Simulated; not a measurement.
# SiClO (quartet): correlated methods under varied settings

What do other methods and options give for SiClO (quartet) at this geometry, and how long do they take?

Computed with an electronic-structure code, Gaussian basis. Level: the settings change from run to run.

31 further runs of the same task are left out: 6 for a known fault of the program, 11 that didn't finish, 14 set aside as unsound or not needed. Runs told in other sessions of the task aren't counted.

### 1 The system

The geometry is a PBE0/def2-TZVP stationary point (not a proven minimum).

3 atoms, charge 0, spin multiplicity 4.

Atoms are counted from 1 here; the program's logs count them from 0.

Bond lengths: Cl1–Si2 2.047 Å, Si2–O3 1.723 Å. Angles: Cl1–Si2–O3 117.5°.

### 2 MP2 on UHF/cc-pVDZ

in.yaml

```yaml
crystal:
  periodic: [false, false, false]
  atoms:
    - {symbol: Cl, position_ang: [0.000000, -0.182593, 1.317915]}
    - {symbol: Si, position_ang: [0.000000, 0.559430, -0.589798]}
    - {symbol: O, position_ang: [0.000000, -0.577421, -1.885025]}
basis:
  gaussian: {orbitals: cc-pVDZ}
magnetization: {spin_polarized: true, initial_magnetization: 3}
correlation: {method: mp2, electrons: all}
```

Launch:

```sh
dft run in.yaml --threads 1 --pin off --events-out ev --progress --plain --max-ram 2393MiB
```

Log:

```text
Functional definition: HF
  name "HF"
  cite "Fock, Z. Phys. 61, 126 (1930) doi:10.1007/BF01340294"
  parent pbe
  exchange = exact_x
  correlation = 0
508 factors; integrals over basis functions are off by at most 6.9e-4 eV
mean field evaluation 1: about -22396.4335 eV, gradient 2.0e1 eV
mean field evaluation 2: about -22396.4828 eV, gradient 2.0e1 eV
mean field evaluation 4: about -22400.6595 eV, gradient 4.8e0 eV
mean field evaluation 8: about -22401.2296 eV, gradient 6.3e-1 eV
mean field evaluation 16: about -22401.2531 eV, gradient 1.1e-6 eV
mean field evaluation 32: about -22401.3452 eV, gradient 4.7e-4 eV
mean field evaluation 64: about -22401.1355 eV, gradient 1.1e0 eV
mean field -22401.34524926 eV, -823.2342537332 hartree, gradient 2.9e-6 eV, S^2 3.763135; 5 other end points of the search recorded, 0 dependent functions left out
reference -22401.34524926 eV, -823.2342537332 hartree; 21, 18 occupied and 29, 32 virtual orbitals, 508 factors
second order -9.22909946 eV of doubles, -0.00000000 eV of singles
Total energy: -22410.57434872 eV, -823.5734168826 hartree
```

Wall time 1.8 s (1 thread of Arm Neoverse V1, shared host).

From the report: ⟨S²⟩ of the determinant 3.763 (pure quartet: 3.75).

### 3 MP2 on ROHF/cc-pVDZ

Changes to in.yaml since step 2:

```diff
@@ -8,3 +8,5 @@
   gaussian: {orbitals: cc-pVDZ}
-magnetization: {spin_polarized: true, initial_magnetization: 3}
-correlation: {method: mp2, electrons: all}
+magnetization: {spin_polarized: false, initial_magnetization: 3}
+correlation: {method: mp2, electrons: valence}
+accuracy: high
+scf: {lower_state_search: light}
```

The command is unchanged.

Log, cut to the lines that bear on the results:

```text
Functional definition: HF
  name "HF"
  cite "Fock, Z. Phys. 61, 126 (1930) doi:10.1007/BF01340294"
  parent pbe
[...]
1009 factors; integrals over basis functions are off by at most 3.5e-9 eV
[...]
mean field -22401.17296110 eV, -823.2279222600 hartree, gradient 2.1e-8 eV, S^2 3.750000; 13 other end points of the search recorded, 0 dependent functions left out
[...]
11 core orbitals not correlated: weight in the atoms' cores, before any rotation towards them, 1.000 or more for the frozen orbitals, at most 0.000 for the correlated occupied ones
reference -22401.17296110 eV, -823.2279222600 hartree; 10, 7 occupied and 29, 32 virtual orbitals, 1009 factors
second order -8.89716226 eV of doubles, -0.11007763 eV of singles
Total energy: -22410.18020099 eV, -823.5589322205 hartree
```

It took 7.5 s on 1 thread of Arm Neoverse V1, shared host.

### 4 CASSCF(5,5)/cc-pVDZ

Changes to in.yaml since step 3:

```diff
@@ -9,4 +9,3 @@
 magnetization: {spin_polarized: false, initial_magnetization: 3}
-correlation: {method: mp2, electrons: valence}
+correlation: {active_space: {window: {electrons: 5, orbitals: 5}, states: [{multiplicity: 4, weights: [1, 1]}], root: 1}}
 accuracy: high
-scf: {lower_state_search: light}
```

The command is unchanged.

Log, cut to the lines that bear on the results:

```text
Functional definition: HF
  name "HF"
  cite "Fock, Z. Phys. 61, 126 (1930) doi:10.1007/BF01340294"
  parent pbe
[...]
1009 factors; integrals over basis functions are off by at most 3.5e-9 eV
[...]
mean field -22401.17296110 eV, -823.2279222600 hartree, gradient 6.1e-8 eV, S^2 3.750000; 13 other end points of the search recorded, 0 dependent functions left out
reference -22401.17296110 eV, -823.2279222600 hartree; 21, 18 occupied and 29, 32 virtual orbitals, 1009 factors
state -22401.49829635 eV, -823.2398781098 hartree
state -22401.10746593 eV, -823.2255153571 hartree
Total energy: -22401.10746593 eV, -823.2255153571 hartree
```

Wall time 17 s (1 thread of Arm Neoverse V1, shared host).

From the report: 25 determinants; active occupations (of the averaged states) 1.50, 1.49, 1.00, 1.00, 0.01.

### 5 CASSCF(9,7)/cc-pVDZ

in.yaml

```yaml
crystal:
  periodic: [false, false, false]
  atoms:
    - {symbol: Cl, position_ang: [0.000000, -0.182593, 1.317915]}
    - {symbol: Si, position_ang: [0.000000, 0.559430, -0.589798]}
    - {symbol: O, position_ang: [0.000000, -0.577421, -1.885025]}
basis:
  gaussian: {orbitals: cc-pVDZ, point_charges: [{charge: -0.50, position_ang: [3.123, -0.711, -0.157]}]}
magnetization: {spin_polarized: false, initial_magnetization: 3}
correlation: {active_space: {window: {electrons: 9, orbitals: 7}, states: [{multiplicity: 4, weights: [1, 0.5, 1, 1]}, {multiplicity: 6, weights: [1]}]}}
scf: {lower_state_search: light}
output: {forces: true}
```

Same command.

Log, cut to the lines that bear on the results:

```text
Functional definition: HF
  name "HF"
  cite "Fock, Z. Phys. 61, 126 (1930) doi:10.1007/BF01340294"
  parent pbe
[...]
921 factors; integrals over basis functions are off by at most 1.1e-7 eV
[...]
mean field -22401.26502545 eV, -823.2313055624 hartree, gradient 2.6e-6 eV, S^2 3.750000; 9 other end points of the search recorded, 0 dependent functions left out
reference -22401.26502545 eV, -823.2313055624 hartree; 21, 18 occupied and 29, 32 virtual orbitals, 921 factors
state -22401.31730350 eV, -823.2332267454 hartree
state -22401.19404487 eV, -823.2286970743 hartree
state -22398.72453937 eV, -823.1379444212 hartree
state -22397.45441125 eV, -823.0912680736 hartree
state -22393.63981142 eV, -822.9510841154 hartree
[...]
Total energy: -22398.16290844 eV, -823.1173048651 hartree
Atom 0 at     0.000000    -0.182593     1.317915 Å, force    -0.082712     0.110138     1.252535 eV/Å
Atom 1 at     0.000000     0.559430    -0.589798 Å, force     0.164178     1.956509     2.177349 eV/Å
Atom 2 at     0.000000    -0.577421    -1.885025 Å, force    -0.023068    -2.118452    -3.380833 eV/Å
Dipole moment:     0.127662     0.197798    -0.290470 e Å
```

Run time: 10 s. Hardware: 1 thread of Arm Neoverse V1, shared host.

From the report: 245 determinants; active occupations (of the averaged states) 2.00, 1.76, 1.54, 1.43, 1.02, 0.79, 0.46.

### 6 BCCD(T) on ROHF/cc-pVDZ

in.yaml

```yaml
crystal:
  periodic: [false, false, false]
  atoms:
    - {symbol: Cl, position_ang: [0.000000, -0.182593, 1.317915]}
    - {symbol: Si, position_ang: [0.000000, 0.559430, -0.589798]}
    - {symbol: O, position_ang: [0.000000, -0.577421, -1.885025]}
basis:
  gaussian: {orbitals: cc-pVDZ}
magnetization: {spin_polarized: false, initial_magnetization: 3}
correlation: {method: bccd_t, electrons: outside_noble_gas}
accuracy: high
output: {forces: true}
```

Launched as before.

Log, cut to the lines that bear on the results:

```text
Functional definition: HF
  name "HF"
  cite "Fock, Z. Phys. 61, 126 (1930) doi:10.1007/BF01340294"
  parent pbe
[...]
1009 factors; integrals over basis functions are off by at most 3.5e-9 eV
[...]
mean field -22401.17296110 eV, -823.2279222600 hartree, gradient 2.1e-8 eV, S^2 3.750000; 13 other end points of the search recorded, 0 dependent functions left out
[...]
determinant -22401.17296110 eV, -823.2279222600 hartree, with singles and doubles -22411.02097117 eV, -823.5898299550 hartree
determinant -22401.08415440 eV, -823.2246586740 hartree, with singles and doubles -22410.92206272 eV, -823.5861951365 hartree
determinant -22397.28466314 eV, -823.0850299454 hartree, with singles and doubles -22407.65630567 eV, -823.4661807786 hartree
determinant -22396.82183556 eV, -823.0680213457 hartree, with singles and doubles -22407.23329367 eV, -823.4506353742 hartree
[...]
11 core orbitals not correlated: weight in the atoms' cores, before any rotation towards them, 1.000 or more for the frozen orbitals, at most 0.000 for the correlated occupied ones
reference -22401.17296110 eV, -823.2279222600 hartree; 10, 7 occupied and 29, 32 virtual orbitals, 1009 factors
second order -8.89716226 eV of doubles, -0.11007763 eV of singles
cycle   1  -9.83379210 eV  change    1.8e-2 eV  update   1.3e-2
[...]
cycle  24  -9.83266366 eV  change  -8.9e-11 eV  update   1.1e-9
perturbative correction -0.25391001 eV, -0.0093310208 hartree
[...]
Total energy: -22411.25953477 eV, -823.5985970054 hartree
Atom 0 at     0.000000    -0.182593     1.317915 Å, force     0.000000    -0.287811     0.843896 eV/Å
Atom 1 at     0.000000     0.559430    -0.589798 Å, force    -0.000000     1.157828     0.215170 eV/Å
Atom 2 at     0.000000    -0.577421    -1.885025 Å, force     0.000000    -0.870018    -1.059066 eV/Å
Dipole moment:     0.000000     0.205662    -0.008921 e Å
```

It took 40 s on 1 thread of Arm Neoverse V1, shared host; peak memory 0.35 GiB.

From the report: correlation -10.0866 eV; largest double amplitude 0.03.

### 7 BCCD(T)/def2-SVP

Changes to in.yaml since step 6:

```diff
@@ -7,6 +7,6 @@
 basis:
-  gaussian: {orbitals: cc-pVDZ}
+  gaussian: {orbitals: def2-SVP}
 magnetization: {spin_polarized: false, initial_magnetization: 3}
+hamiltonian: {xc: {name: PBE}}
 correlation: {method: bccd_t, electrons: outside_noble_gas}
-accuracy: high
 output: {forces: true}
```

Same command.

Log, cut to the lines that bear on the results:

```text
Functional definition: PBE
  name "PBE"
  cite "Perdew, Burke & Ernzerhof, Phys. Rev. Lett. 77, 3865 (1996) doi:10.1103/PhysRevLett.77.3865"
  parent pbe
[...]
454 factors; integrals over basis functions are off by at most 9.1e-4 eV
[...]
mean field -22424.23044929 eV, -824.0752693223 hartree, gradient 1.5e-6 eV, S^2 3.750000; 7 other end points of the search recorded, 0 dependent functions left out
[...]
11 core orbitals not correlated: weight in the atoms' cores, before any rotation towards them, 1.000 or more for the frozen orbitals, at most 0.000 for the correlated occupied ones
reference -22391.48324144 eV, -822.8718316305 hartree; 10, 7 occupied and 29, 32 virtual orbitals, 454 factors
second order -9.78767777 eV of doubles, -0.86609510 eV of singles
cycle   1  -10.45731397 eV  change    1.9e-1 eV  update   1.2e-1
[...]
cycle  22  -10.86587130 eV  change    1.3e-8 eV  update   2.1e-8
perturbative correction -0.24836651 eV, -0.0091273007 hartree
[...]
the multipliers restart with 30 DIIS vectors
Total energy: -22402.59747924 eV, -823.2802723362 hartree
Atom 0 at     0.000000    -0.182593     1.317915 Å, force     0.000000    -0.138010     0.468264 eV/Å
Atom 1 at     0.000000     0.559430    -0.589798 Å, force    -0.000000     0.615794     0.150128 eV/Å
Atom 2 at     0.000000    -0.577421    -1.885025 Å, force    -0.000000    -0.477784    -0.618391 eV/Å
Dipole moment:    -0.000000     0.231945     0.024009 e Å
```

It took 70 s on 1 thread of Arm Neoverse V1, shared host; peak memory 0.26 GiB.

From the report: correlation -11.1142 eV; largest double amplitude 0.03.

### 8 The runs in one table

Where basis and cores are those of an earlier UCCSDT(Q)/cc-pVDZ run (-22411.3181 eV), and the records show the same count of frozen orbitals and kind of state, the miss against it is given; a blank cell means that this couldn't be shown.

```csv
level,correlated,functions,energy (eV),from UCCSDT(Q) (meV),time
MP2 on UHF/cc-pVDZ,all,50,-22410.5743,,1.8 s
MP2 on ROHF/cc-pVDZ,valence,50,-22410.1802,1137.8,7.5 s
"CASSCF(5,5)/cc-pVDZ (excited root 1 of an average)",,50,-22401.1075,,17 s
"CASSCF(9,7)/cc-pVDZ (mean of several states, beside a point charge)",,50,-22398.1629,,10 s
BCCD(T) on ROHF/cc-pVDZ,outside noble gas,50,-22411.2595,58.5,40 s
BCCD(T)/def2-SVP (on PBE orbitals),outside noble gas,50,-22402.5975,,70 s
```

### 9 Outcome

| quantity | value |
| --- | --- |
| runs | 6 |
| quickest | MP2 on UHF/cc-pVDZ, 1.8 s |
| slowest | BCCD(T)/def2-SVP (on PBE orbitals), 70 s |

Total energies in different bases, with other cores or another treatment of relativity can't be set against each other. BCCD(T)/def2-SVP (on PBE orbitals) took 38 times as long as MP2 on UHF/cc-pVDZ; the jobs differ in more than the method. Among the correlated runs with a miss given, it spans +59 to +1138 meV.
